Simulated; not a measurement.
**Question.** Pb (fcc (Cu type), Fm-3m) is relaxed with plane-wave PAW LDA. What lattice parameters of the conventional cell result?

**Answer.** a = 4.882 Å.

Measured, for comparison: a (Å) 4.902 [static lattice; 0 K; as given in Gábor I. Csonka, John P. Perdew, Adrienn Ruzsinszky et al., Physical Review B (2009), arXiv:0903.4037] against 4.882. The calculation is for a static lattice.

The cell was relaxed with LDA under the symmetry of its start. Scalar-relativistic: spin–orbit coupling is off unless named, which matters more the heavier the elements.

Potentials: the earlier of the program's two PAW sets. The files were generated under PBE; for other functionals the program regenerates the frozen cores, and for LDA and PBEsol the local potential too.
